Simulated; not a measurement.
**H3O (doublet): trial inputs and their diagnosis at distance H1–H2 along a hydrogen transfer = 0.900 Å**

1 input is run for H3O (doublet) as typed; the log has to tell whether the result can be used and what must change.

Method: the settings change from run to run; program: unnamed code, Gaussian basis.

### 1 What is computed

The geometry derives from fragments relaxed apart (PBE0/def2-TZVP) and kept rigid, so it is no stationary point. A hydrogen atom is moved between rigid fragments.

4 atoms, charge 0, spin multiplicity 2.

Atoms are counted from 1 here; the program's logs count them from 0.

Bond lengths: H2–O3 1.052 Å, O3–H4 0.973 Å. Angles: H2–O3–H4 105.0°.

### 2 Attempt 1

The input, in.yaml:

```yaml
crystal:
  periodic: [false, false, false]
  atoms:
    - {symbol: H, position_ang: [-1.806179, 0.049803, 0.000000]}
    - {symbol: H, position_ang: [-0.906179, 0.049803, 0.000000]}
    - {symbol: O, position_ang: [0.145821, 0.049803, 0.000000]}
    - {symbol: H, position_ang: [0.397680, -0.890147, 0.000000]}
basis:
  gaussian: {orbitals: 6-31G}
magnetization: {spin_polarized: false, initial_magnetization: 1}
correlation: {method: fic_mrcisd_q, electrons: all, active_space: {window: {electrons: 3, orbitals: 3}, states: [{multiplicity: 2, irrep: E1u, weights: [1]}]}}
accuracy: high
scf: {omitted_lower_state_checks: [cluster_reference]}
```

The run is started by

```console
$ dft run in.yaml --threads 1 --pin off --events-out ev --progress --plain --max-ram 2393MiB
```

Standard output:

```text
Functional definition: HF
  name "HF"
  cite "Fock, Z. Phys. 61, 126 (1930) doi:10.1007/BF01340294"
  parent pbe
  exchange = exact_x
  correlation = 0
these checks for a lower state are left out or cut short: cluster_reference
282 factors; integrals over basis functions are off by at most 4.2e-9 eV
mean field evaluation 1: about -2078.1760 eV, gradient 2.6e1 eV
mean field evaluation 2: about -2078.1782 eV, gradient 2.6e1 eV
mean field evaluation 4: about -2079.8218 eV, gradient 1.9e0 eV
mean field evaluation 8: about -2079.8564 eV, gradient 1.4e-1 eV
mean field evaluation 16: about -2079.8566 eV, gradient 1.6e-8 eV
mean field evaluation 32: about -2079.4270 eV, gradient 8.6e0 eV
mean field -2079.85662838 eV, -76.4333213154 hartree, gradient 1.6e-8 eV, S^2 0.750000; 4 other end points of the search recorded, 0 dependent functions left out
reference -2079.85662838 eV, -76.4333213154 hartree; 6, 5 occupied and 9, 10 virtual orbitals, 282 factors
Error: the irrep E1u is not accepted for these orbitals, which take A', A'', or 1 to 2
```

It took 0.09 s on 1 thread of AMD EPYC 9R45, shared host.

Diagnosis: The run stopped with an error. The symmetry label isn't in the molecule's group. Cure: name an irrep that the log lists.

### 3 Summary

| attempt | level | ended | cause | time |
| --- | --- | --- | --- | --- |
| 1 | MRCISD+Q(3,3)/6-31G | stopped by an error | the symmetry label isn't in the molecule's group | 0.09 s |

1 stopped by an error.
